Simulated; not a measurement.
Chalcopyrite CuGaS2 was calculated with RPBE (PAW).

Settings: plane-wave cutoff 520 eV, 10×10×10 k mesh, Fermi–Dirac smearing 0.01 eV, no spin polarisation, scalar-relativistic PAW data made under PBE.

Response to compression and expansion (c/a stays at 1.978):

Shape and atoms are relaxed at each volume.

```csv
V (Å³/atom),P (GPa),direct gap at Γ (eV)
19.073,2.99,0.776
19.470,1.41,0.677
19.867,0.00,0.583
20.265,-1.25,0.495
20.662,-2.35,0.411
```

A straight line through the gaps at Γ against ln V gives a volume deformation potential dE_g(Γ)/d ln V of -4.6 eV: the gap at Γ widens under compression.

Measured, for comparison: band gap 2.5 eV (temperature not stated, no zero-point or thermal correction, direct or pseudo-direct at Γ; as tabulated in Ghosh et al. (2024), arXiv:2401.16805).

Spin–orbit coupling is not included.

The program is a code for electronic structure.
